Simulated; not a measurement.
With PBEsol (plane waves, PAW), Cr in the bcc (W type) structure (Im-3m) relaxes to a = 2.814 Å.

Electronic character: metallic (no gap). The magnetic state found is non-magnetic (starting moments vanished).

Measured, for comparison: a (Å) 2.877 [static lattice; 0 K; as given in H. Levämäki, M. P. J. Punkkinen, K. Kokko et al., Physical Review B (2014), arXiv:1402.3671] against 2.814. The calculation is for a static lattice.

Symmetry was held in the PBEsol relaxation. The workflow began spin-polarised and lost its moments. Textbook magnetic order: a spin-density-wave antiferromagnet.

Potentials: the earlier of the program's two PAW sets. The files were generated under PBE; for other functionals the program regenerates the frozen cores, and for LDA and PBEsol the local potential too.
